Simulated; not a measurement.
Input file for the program:

Input:
```yaml
crystal:
  lattice:
    - [-4.6239091639, 4.6239091639, 4.6239091639]
    - [4.6239091639, -4.6239091639, 4.6239091639]
    - [4.6239091639, 4.6239091639, -4.6239091639]
  atoms:
    - { symbol: Rh, position: [0.5, 0.5, 0.5] }
    - { symbol: Rh, position: [0.0, 0.0, 0.5] }
    - { symbol: Rh, position: [0.5, 0.0, 0.0] }
    - { symbol: Rh, position: [0.0, 0.5, 0.0] }
    - { symbol: Sb, position: [0.4946348079, 0.1550548806, 0.3395799273] }
    - { symbol: Sb, position: [0.8154749532, 0.1550548806, 0.6604200727] }
    - { symbol: Sb, position: [0.5053651921, 0.8449451194, 0.6604200727] }
    - { symbol: Sb, position: [0.1845250468, 0.8449451194, 0.3395799273] }
    - { symbol: Sb, position: [0.3395799273, 0.4946348079, 0.1550548806] }
    - { symbol: Sb, position: [0.6604200727, 0.8154749532, 0.1550548806] }
    - { symbol: Sb, position: [0.6604200727, 0.5053651921, 0.8449451194] }
    - { symbol: Sb, position: [0.3395799273, 0.1845250468, 0.8449451194] }
    - { symbol: Sb, position: [0.1550548806, 0.3395799273, 0.4946348079] }
    - { symbol: Sb, position: [0.1550548806, 0.6604200727, 0.8154749532] }
    - { symbol: Sb, position: [0.8449451194, 0.6604200727, 0.5053651921] }
    - { symbol: Sb, position: [0.8449451194, 0.3395799273, 0.1845250468] }
kpoints:
  mp_grid: { grid: [7, 7, 7] }
  band_path:
    path:
      - [[0.0, 0.0, 0.0], [0.5, -0.5, 0.5], [0.0, 0.0, 0.5], [0.0, 0.0, 0.0], [0.25, 0.25, 0.25], [0.5, -0.5, 0.5]]  # Γ-H-N-Γ-P-H
      - [[0.25, 0.25, 0.25], [0.0, 0.0, 0.5]]  # P-N
    npoints: 10
basis: { xc_grid: 2 }
hamiltonian:
  xc: pbesol
  pseudopotentials: { kind: paw }
scf:
  n_extra_bands: 32
  convergence: { dr2_threshold: 0.0000000001 }
  occupations: { method: gaussian, width: 0.05 }
checkpoint: { write: metal.run }
output:
  forces: true
  stress: true
  eigenvalues: true
  cutoff_correction: 700 eV
  dos:
    e_range: [-15.0, 12.0]
    de: 0.05
    nscf_kmesh: { grid: [10, 10, 10] }
    projected: { site_lists: { cell: [Rh, Sb] } }
```

Output (shortened):

```
Pseudopotential: Rh, paw, valence charge 17
Pseudopotential: Sb, paw, valence charge 15
Functional definition: PBEsol
Crystal: 16 atoms, lattice volume = 395.447 Å³
Basis set: ecut = 420 eV, 7803 PW (Γ), exchange–correlation on 108×108×108 points (8 copies of the dense FFT grid, shifted against one another)
Bands: 156, of which v1, the nominal top of the filled ones, is band 124 counted from 1 (123 counted from 0)
Symmetry: 24 space group operations
Space group: Im-3 (ITA 204), of the structure as read, at distance tolerance 7.3e-5 Å
k-points: 24 of 343
SCF iter   1: F=—  HF=-102258.556115 eV  |F-HF|=—  |Δ(HF+E_count)|=         —  Δρ=8.49e-3  dr2=4.26e-1  ethr=1.77e-3  ⟨swp⟩=6.0  Hψ=14093  notcnv=0  defer=208
preconditioner: auto → Resta (q_TF=auto, 2.524 Å⁻¹)
SCF iter   2: F=—  HF=-102258.518845 eV  |F-HF|=—  |Δ(HF+E_count)|=   3.73e-2  Δρ=5.71e-3  dr2=1.81e-1  ethr=1.72e-4  ⟨swp⟩=2.0  Hψ=5288  notcnv=0  defer=607
SCF iter   3: F=—  HF=-102258.495134 eV  |F-HF|=—  |Δ(HF+E_count)|=   2.37e-2  Δρ=1.39e-3  dr2=3.96e-3  ethr=7.31e-5  ⟨swp⟩=2.0  Hψ=4099  notcnv=0  defer=607
SCF iter   4: F=—  HF=-102258.495363 eV  |F-HF|=—  |Δ(HF+E_count)|=   2.29e-4  Δρ=2.04e-4  dr2=1.53e-4  ethr=1.60e-6  ⟨swp⟩=2.0  Hψ=5728  notcnv=0  defer=607
SCF iter   5: F=—  HF=-102258.495686 eV  |F-HF|=—  |Δ(HF+E_count)|=   3.23e-4  Δρ=5.71e-5  dr2=2.50e-5  ethr=6.15e-8  ⟨swp⟩=3.3  Hψ=7063  notcnv=0  defer=607
SCF iter   6: F=—  HF=-102258.495793 eV  |F-HF|=—  |Δ(HF+E_count)|=   1.08e-4  Δρ=2.86e-5  dr2=6.36e-6  ethr=1.01e-8  ⟨swp⟩=2.5  Hψ=5858  notcnv=0  defer=607
SCF iter   7: F=—  HF=-102258.495657 eV  |F-HF|=—  |Δ(HF+E_count)|=   1.36e-4  Δρ=9.02e-6  dr2=1.21e-6  ethr=2.56e-9  ⟨swp⟩=2.8  Hψ=4829  notcnv=0  defer=607
SCF iter   8: F=—  HF=-102258.495662 eV  |F-HF|=—  |Δ(HF+E_count)|=   5.00e-6  Δρ=3.51e-6  dr2=9.81e-8  ethr=4.88e-10  ⟨swp⟩=3.0  Hψ=4967  notcnv=0  defer=607
SCF iter  12: F=-102258.495662 eV  HF=-102258.495662 eV  |F-HF|=4.37e-11  |Δ(HF+E_count)|=  8.73e-11  Δρ=4.50e-8  dr2=1.02e-11  ethr=1.00e-12  ⟨swp⟩=4.0  Hψ=10876  notcnv=0
SCF 1 converged in 12 iterations: F = -102258.495662 eV  dr2 = 1.02e-11
NSCF: frozen V_eff on 62 k-points
NSCF: frozen V_eff on 61 k-points
SCF converged after 12 iterations
Free energy (F): -102258.495662 eV
Harris-Foulkes:  -102258.495662 eV  (|F-HF|=4.37e-11)
Internal energy: -102258.495436 eV  (E = F + TS)
E sigma→0 (E₀):  -102258.495549 eV
Entropy (-TS):   -0.000226 eV (-0.014 meV/atom)
Estimated correction to a cutoff of 700 eV: -0.033251 eV
Fermi energy:    12.344271 eV
--- Per-component energies (eV) ---
  E_band       = -2667.004931
  E_kinetic    = 4805.229465
  E_local      = -29276.970674  (includes V_loc(G=0)·N_el)
  E_nonlocal   = 5810.035793
  E_hartree    = 12663.270024
  E_xc         = -2540.354897
  E_vxc        = -2282.803348  (∫ρ·V_xc dr)
  E_paw        = -68110.865850  (= ΣΔE_a)
  E_vpaw       = -7049.039942  (= ΣTr[D̂ρ^β])
  E_aug_tail   = 0.003279  (compensation charges beyond the density's cutoff)
  E_ewald      = -25613.929659
  E_core_change = 5.087083  (= ΣΔE_core)
  E_smearing   = -0.000226  (= −TS)
  E_closure    = 0.000000  (closes the sum)
  Σ components = -102258.495662   (vs F -102258.495662, Δ=0.00e0)
  [band-id]    e_kinetic+e_local+e_nonlocal+2·e_hartree+e_vxc+e_vpaw+e_augmentation_tail = -2667.005378   (vs E_band -2667.004931, Δ=-4.47e-4)
--- Forces (eV/Å), atoms counted from 1 ---
  atom   1  Rh     0.00000000     0.00000000     0.00000000
  atom   2  Rh     0.00000000     0.00000000     0.00000000
  atom   3  Rh     0.00000000     0.00000000     0.00000000
  atom   4  Rh     0.00000000     0.00000000     0.00000000
  atom   5  Sb     0.00000000     0.00024246     0.00007806
  atom   6  Sb     0.00000000    -0.00024246     0.00007806
  atom   7  Sb     0.00000000    -0.00024246    -0.00007806
  atom   8  Sb     0.00000000     0.00024246    -0.00007806
  atom   9  Sb     0.00007806     0.00000000     0.00024246
  atom  10  Sb     0.00007806     0.00000000    -0.00024246
  atom  11  Sb    -0.00007806     0.00000000    -0.00024246
  atom  12  Sb    -0.00007806     0.00000000     0.00024246
  atom  13  Sb     0.00024246     0.00007806     0.00000000
  atom  14  Sb    -0.00024246     0.00007806     0.00000000
  atom  15  Sb    -0.00024246    -0.00007806     0.00000000
  atom  16  Sb     0.00024246    -0.00007806     0.00000000
  max |Σ_I F_I| component: 1.17e-17 eV/Å
--- Stress (GPa, compression-positive) ---
       -0.002280       0.000000       0.000000
        0.000000      -0.002280       0.000000
        0.000000       0.000000      -0.002280
  P = ⅓ Tr σ = -0.0023 GPa (-0.023 kbar)
--- Band table (eV; the first three rows and the last of 24) ---
  k-point 0: bands = ["-66.4695", "-66.4695", "-66.4695", "-66.4695", "-34.4730", "-34.4730", "-34.4730", "-34.4721", "-34.4721", "-34.4721", "-34.4715", "-34.4715", "-34.3449", "-34.3449", "-34.3449", "-34.3443", "-17.0253", "-17.0253", "-17.0114", …
  k-point 1: bands = ["-66.4695", "-66.4695", "-66.4695", "-66.4695", "-34.4729", "-34.4729", "-34.4729", "-34.4722", "-34.4722", "-34.4721", "-34.4716", "-34.4715", "-34.3449", "-34.3448", "-34.3448", "-34.3443", "-17.0254", "-17.0246", "-17.0121", …
  k-point 2: bands = ["-66.4695", "-66.4695", "-66.4695", "-66.4695", "-34.4729", "-34.4729", "-34.4727", "-34.4722", "-34.4722", "-34.4720", "-34.4718", "-34.4716", "-34.3449", "-34.3448", "-34.3447", "-34.3444", "-17.0255", "-17.0230", "-17.0136", …
  k-point 23: bands = ["-66.4695", "-66.4695", "-66.4695", "-66.4694", "-34.4731", "-34.4730", "-34.4725", "-34.4725", "-34.4724", "-34.4716", "-34.4716", "-34.4716", "-34.3451", "-34.3446", "-34.3446", "-34.3445", "-17.0311", "-17.0150", "-17.0144", …
```

Cost: about 10 core-minutes (a rough figure) on shared cores.

The workflow started from an entry of the Crystallography Open Database (COD). Whether it is the stable phase at ambient conditions was not checked. Symmetry was held in the PBEsol relaxation; whether a distortion lowers the energy is not shown. No spin polarisation was allowed. The measured gap is 0.80 eV (temperature not stated; as given in Sangtae Kim, Miso Lee, Changho Hong et al., Scientific Data (2020), doi:10.1038/s41597-020-00723-8), which this level misses. Scalar-relativistic: spin–orbit coupling is off unless named, which matters more the heavier the elements.

Potentials: the later of the program's two PAW sets.

The program is a plane-wave DFT code.
